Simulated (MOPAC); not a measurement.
A run for MOPAC: AM1 on CH3F (SMILES CF).

```
AM1 1SCF PRECISE CHARGE=0 THREADS=1
CH3F

C     -0.52350377 1     0.49054430 1     0.50435920 1
F     -0.42282159 1    -0.84566918 1     0.87486186 1
H      0.28095911 1     1.04886373 1     0.98411384 1
H     -0.43575134 1     0.55976037 1    -0.58044856 1
H     -1.49080586 1     0.87315133 1     0.83072976 1
```

The log:

```
*******************************************************************************
 **                                                                           **
 **                              MOPAC v23.2.5                                **
 **                                                                           **
 *******************************************************************************
 ** MOPAC's Digital Object Identifier: https://doi.org/10.5281/zenodo.6511958 **
 **                                                                           **
 ** Please cite the open-source release paper for use of this MOPAC version:  **
 ** J. E. Moussa and J. J. P. Stewart (2026)                                  **
 ** MOPAC: An open-source semiempirical molecular orbital program             **
 ** J. Open Source Softw., 11(119), 8025, https://doi.org/10.21105/joss.08025 **
 *******************************************************************************

                              AM1 CALCULATION RESULTS

 *******************************************************************************
 *  AM1        - The AM1 Hamiltonian to be used
 *
 *
 *
 *                 CHARGE ON SYSTEM = 0
 *
 *
 *
 *  PRECISE    - TIGHTER CRITERIA TO BE USED
 *  1SCF       - DO 1 SCF AND THEN STOP
 *  THREADS=1  - MULTI-THREADING NOT USED
 *  T=         - A TIME OF 172800.0 SECONDS REQUESTED
 *  DUMP=N     - RESTART FILE WRITTEN EVERY 7200.0 SECONDS REQUESTED
 *******************************************************************************
AM1 1SCF PRECISE CHARGE=0 THREADS=1
 CH3F

   ATOM   CHEMICAL          X               Y               Z
  NUMBER   SYMBOL      (ANGSTROMS)     (ANGSTROMS)     (ANGSTROMS)

     1       C         -0.52350377  *   0.49054430  *   0.50435920  *
     2       F         -0.42282159  *  -0.84566918  *   0.87486186  *
     3       H          0.28095911  *   1.04886373  *   0.98411384  *
     4       H         -0.43575134  *   0.55976037  *  -0.58044856  *
     5       H         -1.49080586  *   0.87315133  *   0.83072976  *



          CARTESIAN COORDINATES

    NO.       ATOM           X           Y           Z

     1         C         -0.5235      0.4905      0.5044
     2         F         -0.4228     -0.8457      0.8749
     3         H          0.2810      1.0489      0.9841
     4         H         -0.4358      0.5598     -0.5804
     5         H         -1.4908      0.8732      0.8307

  H: (AM1): M.J.S. DEWAR ET AL, J. AM. CHEM. SOC. 107 3902-3909 (1985)
  C: (AM1): M.J.S. DEWAR ET AL, J. AM. CHEM. SOC. 107 3902-3909 (1985)
  F: (AM1): M.J.S. DEWAR AND E. G. ZOEBISCH, THEOCHEM, 180, 1 (1988).

           Empirical Formula: C H3 F  =     5 atoms



      MOLECULAR POINT GROUP   :   C3v


      RHF CALCULATION, NO. OF DOUBLY OCCUPIED LEVELS = 7


 -------------------------------------------------------------------------------
 AM1 1SCF PRECISE CHARGE=0 THREADS=1
 CH3F



     1SCF WAS SPECIFIED, SO BFGS WAS NOT USED
     SCF FIELD WAS ACHIEVED


                              AM1 CALCULATION
                                                       MOPAC v23.2.5 Linux




          FINAL HEAT OF FORMATION =        -59.80433 KCAL/MOL =    -250.22133 KJ/MOL


          COSMO AREA              =         63.73 SQUARE ANGSTROMS
          COSMO VOLUME            =         45.12 CUBIC ANGSTROMS

          IONIZATION POTENTIAL    =         12.216304 EV
          HOMO LUMO ENERGIES (EV) =        -12.216  3.945
          NO. OF FILLED LEVELS    =          7
          MOLECULAR WEIGHT        =         34.0331         POINT GROUP:  C3v

          MOLECULAR DIMENSIONS (Angstroms)

            Atom       Atom       Distance
            H     5    F     2     2.02408
            H     4    H     3     1.78906
            H     3    F     2     1.33156


          SCF CALCULATIONS        =          1





   ATOM   CHEMICAL          X               Y               Z
  NUMBER   SYMBOL      (ANGSTROMS)     (ANGSTROMS)     (ANGSTROMS)

     1       C         -0.52350377  *   0.49054430  *   0.50435920  *
     2       F         -0.42282159  *  -0.84566918  *   0.87486186  *
     3       H          0.28095911  *   1.04886373  *   0.98411384  *
     4       H         -0.43575134  *   0.55976037  *  -0.58044856  *
     5       H         -1.49080586  *   0.87315133  *   0.83072976  *

                             CARTESIAN COORDINATES

   1    C       -0.523503770     0.490544300     0.504359200
   2    F       -0.422821590    -0.845669180     0.874861860
   3    H        0.280959110     1.048863730     0.984113840
   4    H       -0.435751340     0.559760370    -0.580448560
   5    H       -1.490805860     0.873151330     0.830729760


           Empirical Formula: C H3 F  =     5 atoms



      MOLECULAR POINT GROUP   :   C3v


                  EIGENVALUES
 -48.57659 -28.25689 -16.63512 -16.62923 -16.35133 -12.22029 -12.21630   3.94486
   3.95003   4.04179   4.64176


              NET ATOMIC CHARGES AND DIPOLE CONTRIBUTIONS

  ATOM NO.   TYPE          CHARGE      No. of ELECS.   s-Pop       p-Pop
    1          C          -0.035251        4.0353     1.21933     2.81592
    2          F          -0.184907        7.1849     1.92539     5.25951
    3          H           0.073246        0.9268     0.92675
    4          H           0.073540        0.9265     0.92646
    5          H           0.073372        0.9266     0.92663
 DIPOLE           X         Y         Z       TOTAL
 POINT-CHG.    -0.116     1.542    -0.428     1.605
 HYBRID        -0.003     0.047    -0.012     0.049
 SUM           -0.120     1.590    -0.440     1.654


          ATOMIC ORBITAL ELECTRON POPULATIONS

     Atom    s        px        py        pz
    1  C   1.21933   1.02049   0.79160   1.00383
    2  F   1.92539   1.97610   1.35191   1.93151
    3  H   0.92675
    4  H   0.92646
    5  H   0.92663

 **********************
 *                    *
 * JOB ENDED NORMALLY *
 *                    *
 **********************




 == MOPAC DONE ==
```

The run finished.

Cost: around 0.020 core-seconds (rough).
